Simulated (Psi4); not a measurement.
# NClO (nitrosyl chloride) at wB97M-V/cc-pVTZ

What is the energy change on altering one bond length of NClO (nitrosyl chloride) at wB97M-V/cc-pVTZ? The job is set up through a QCSchema input.

The results are computed with Psi4 1.11.

3 further runs of the same task are left out: 1 that didn't finish, 2 set aside as unsound or not needed.

**Measured values to compare with.**

NIST CCCBDB quotes, for the gas: dipole moment 1.9 D.

The results are compared with them further down.

## Step 1: The structure to begin with

NClO: 3 atoms, total charge 0, spin state singlet. As SMILES, `O=NCl`. The shape is that of a PBE0-D4/def2-TZVP optimisation.

Bond lengths: O1–N2 1.127 Å, N2–Cl3 1.944 Å. Angles: O1–N2–Cl3 113.9°.

## Step 2: The energy at wB97M-V/cc-pVTZ

Input file job.json:

```json
{
 "schema_name": "qcschema_input",
 "schema_version": 1,
 "molecule": {
  "schema_name": "qcschema_molecule",
  "schema_version": 2,
  "symbols": ["O", "N", "Cl"],
  "geometry": [1.8898773, -0.63935104, 0.97109246, 0.09836024, -1.1329853, -0.06772778, -1.98823755, 1.77237413, -0.90336468],
  "molecular_charge": 0,
  "molecular_multiplicity": 1,
  "fix_symmetry": "c1"
 },
 "driver": "energy",
 "model": {
  "method": "wb97m-v",
  "basis": "cc-pVTZ"
 },
 "keywords": {
  "puream": true,
  "e_convergence": 1e-09,
  "d_convergence": 1e-08,
  "scf_type": "pk",
  "dft_radial_points": 99,
  "dft_spherical_points": 590
 }
}
```

Launch:

```bash
$ psi4 --qcschema job.json -n 1 --memory 1600MB
```

stdout:

```text
[...]
  Running in c1 symmetry.
[...]
  Nuclear repulsion =   86.249462504847045
[...]
  Multiplicity = 1
[...]
  Nalpha       = 16
  Nbeta        = 16
[...]
    Number of basis functions: 94
[...]
   @RKS iter   1:  -590.04361890727068   -4.62805e-01   3.99104e-03 DIIS/ADIIS
[...]
   @RKS iter  13:  -590.10264011684421   -1.36424e-12   4.04280e-09 DIIS
[...]
    Orbital Energies [Eh]
    ---------------------
    Doubly Occupied:
       1A   -101.880110     2A    -19.508952     3A    -14.744002
       4A     -9.637754     5A     -7.341647     6A     -7.335424
       7A     -7.334174     8A     -1.445847     9A     -0.954490
      10A     -0.824847    11A     -0.683147    12A     -0.677955
      13A     -0.657337    14A     -0.417377    15A     -0.413125
      16A     -0.391723
[...]
  @RKS Final Energy:  -590.10264011684421
   => Energetics <=
    Nuclear Repulsion Energy =             86.2494625048470454
    One-Electron Energy =                -983.5496571871334481
    Two-Electron Energy =                 340.0554604939930528
    DFT Exchange-Correlation Energy =     -32.9909190963921048
    Empirical Dispersion Energy =           0.0000000000000000
    VV10 Nonlocal Energy =                  0.1330131678410990
    Total Energy =                       -590.1026401168442135
[...]
 Multipole Moments:
 ------------------------------------------------------------------------------------
     Multipole            Electronic (a.u.)      Nuclear  (a.u.)        Total (a.u.)
 ------------------------------------------------------------------------------------
 L = 1.  Multiply by 2.5417464519 to convert [e a0] to [Debye]
 Dipole X            :         -0.1752500            0.7519124            0.5766624
 Dipole Y            :          0.1028530           -0.5940577           -0.4912048
 Dipole Z            :          0.0000000           -0.0000000            0.0000000
 Magnitude           :                                                    0.7575102
[...]
```

The result, in JSON:

```text
{
 "driver": "energy",
 "model": {
  "method": "wb97m-v",
  "basis": "cc-pVTZ"
 },
 "success": true,
 "return_result": -590.1026401168442,
 "properties": {
  "calcinfo_nbasis": 94,
  "calcinfo_nmo": 94,
  "calcinfo_nalpha": 16,
  "calcinfo_nbeta": 16,
  "calcinfo_natom": 3,
  "nuclear_repulsion_energy": 86.24946250484705,
  "return_energy": -590.1026401168442,
  "scf_one_electron_energy": -983.5496571871334,
  "scf_two_electron_energy": 340.05546049399305,
  "scf_vv10_energy": 0.13301316784109904,
  "scf_xc_energy": -32.990919096392105,
  "scf_dipole_moment": [0.5766624490961436, -0.4912047553734429, 1.078178018549417e-15],
  "scf_total_energy": -590.1026401168442,
  "scf_iterations": 13
 }
}
```

Run time: 57 s. Hardware: 1 thread of Intel Xeon Platinum 8259CL at 2.50GHz (Skylake/Cascade Lake), shared host; peak memory 1.1 GiB.

## Step 3: The distorted shape

job.json: that of step 2 with these lines changed.

```diff
@@ -7,3 +7,3 @@
   "symbols": ["O", "N", "Cl"],
-  "geometry": [1.8898773, -0.63935104, 0.97109246, 0.09836024, -1.1329853, -0.06772778, -1.98823755, 1.77237413, -0.90336468],
+  "geometry": [4.39374741, -4.12571622, 1.97383783, 2.60223035, -4.61935047, 0.93501759, -1.98823755, 1.77237413, -0.90336468],
   "molecular_charge": 0,
```

Launch:

```bash
$ psi4 --qcschema job.json -n 1 --memory 1600MB
```

stdout:

```text
[...]
  Running in c1 symmetry.
[...]
  Nuclear repulsion =   55.886660820285599
[...]
  Multiplicity = 1
[...]
  Nalpha       = 16
  Nbeta        = 16
[...]
    Number of basis functions: 94
[...]
   @RKS iter   1:  -589.80990408412640   -5.57038e-01   5.01331e-03 ADIIS/DIIS
[...]
   @RKS iter  24:  -589.98275207201993   -6.93490e-12   2.22374e-09 DIIS
[...]
    Orbital Energies [Eh]
    ---------------------
    Doubly Occupied:
       1A   -101.790212     2A    -19.655773     3A    -14.840162
       4A     -9.547437     5A     -7.251494     6A     -7.244546
       7A     -7.244546     8A     -1.555293     9A     -0.944307
      10A     -0.811578    11A     -0.778629    12A     -0.778163
      13A     -0.742591    14A     -0.327275    15A     -0.327273
      16A     -0.302375
[...]
  @RKS Final Energy:  -589.98275207201993
   => Energetics <=
    Nuclear Repulsion Energy =             55.8866608202855986
    One-Electron Energy =                -922.8633056367098106
    Two-Electron Energy =                 309.7386187467178615
    DFT Exchange-Correlation Energy =     -32.8805146339923411
    Empirical Dispersion Energy =           0.0000000000000000
    VV10 Nonlocal Energy =                  0.1357886316787170
    Total Energy =                       -589.9827520720200482
[...]
 Multipole Moments:
 ------------------------------------------------------------------------------------
     Multipole            Electronic (a.u.)      Nuclear  (a.u.)        Total (a.u.)
 ------------------------------------------------------------------------------------
 L = 1.  Multiply by 2.5417464519 to convert [e a0] to [Debye]
 Dipole X            :          1.4919406            1.3521804            2.8441210
 Dipole Y            :         -1.6334603           -1.3792393           -3.0126996
 Dipole Z            :         -0.0000000           -0.0000000           -0.0000000
 Magnitude           :                                                    4.1431127
[...]
```

The result, in JSON:

```text
{
 "driver": "energy",
 "model": {
  "method": "wb97m-v",
  "basis": "cc-pVTZ"
 },
 "success": true,
 "return_result": -589.9827520720199,
 "properties": {
  "calcinfo_nbasis": 94,
  "calcinfo_nmo": 94,
  "calcinfo_nalpha": 16,
  "calcinfo_nbeta": 16,
  "calcinfo_natom": 3,
  "nuclear_repulsion_energy": 55.8866608202856,
  "return_energy": -589.9827520720199,
  "scf_one_electron_energy": -922.8633056367098,
  "scf_two_electron_energy": 309.73861874671786,
  "scf_vv10_energy": 0.13578863167871702,
  "scf_xc_energy": -32.88051463399234,
  "scf_dipole_moment": [2.844120982804636, -3.012699557327092, -6.426511504386799e-15],
  "scf_total_energy": -589.9827520720199,
  "scf_iterations": 24
 }
}
```

Wall time 84 s (1 thread of Intel Xeon Platinum 8259CL at 2.50GHz (Skylake/Cascade Lake), shared host); peak memory 1 GiB.

## Step 4: What came out

At wB97M-V/cc-pVTZ:

```
                                                          quantity          value
                                         first shape: total energy  -590.10264 Eh
                                        first shape: dipole moment         1.93 D
                                          first shape: HOMO energy      -10.66 eV
                                          first shape: LUMO energy       -1.03 eV
                                        first shape: HOMO–LUMO gap        9.63 eV
                                     distorted shape: total energy  -589.98275 Eh
                                    distorted shape: dipole moment        10.53 D
                                      distorted shape: HOMO energy       -8.23 eV
                                      distorted shape: LUMO energy       -4.64 eV
                                    distorted shape: HOMO–LUMO gap        3.59 eV
energy change with the N2–Cl3 bond stretched from 1.944 to 4.276 Å       3.262 eV
```

In words: One bond (distorted shape) is far stretched, which a spin-restricted single reference describes badly; a broken-symmetry solution may lie lower. With the N2–Cl3 bond stretched from 1.944 to 4.276 Å the energy rises by 3.26 eV (75 kcal/mol). The first shape isn't relaxed at this level, so the change isn't measured from a minimum. A restricted reference can't describe the breaking bond well at this length. Experiment gives 1.90 D for the dipole moment (NIST CCCBDB), so the computed value is 0.03 D (1.3 %) too high.
